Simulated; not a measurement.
MgSe (rock salt, Fm-3m), the unnamed program at the PBEsol level (PAW), all energies at zero smearing, with the estimated change up to a 700 eV cutoff added, with one set of potentials and settings (totals compare only within such a set). Cell of 2 atoms (1 Se, 1 Mg): -7338.785 eV.

```json
[
 {"element": "Se", "reference phase": "P3_121, 3 atoms in the cell", "E (eV/atom)": "-5424.2079"},
 {"element": "Mg", "reference phase": "P6_3/mmc, 2 atoms in the cell", "E (eV/atom)": "-1912.0511"}
]
```

Formation energy per atom, worked out: (-7338.785 − 1×(-5424.2079) − 1×(-1912.0511))/2 = -1.263 eV/atom (-122 kJ per mol of atoms), at 0 K, without zero-point energy or fitted corrections.

Measured, for comparison: ΔH_f (eV/atom) -1.52 [room temperature; 298 K; as given in Yubo Zhang, Daniil A. Kitchaev, Julia Yang et al., npj Computational Materials (2018), doi:10.1038/s41524-018-0065-z] against -1.26. The calculation is for a static lattice.

The cell was relaxed with PBEsol under the symmetry of its start. The references are the lowest solids computed at this level, not always the standard phases.

Potentials: the later of the program's two PAW sets.
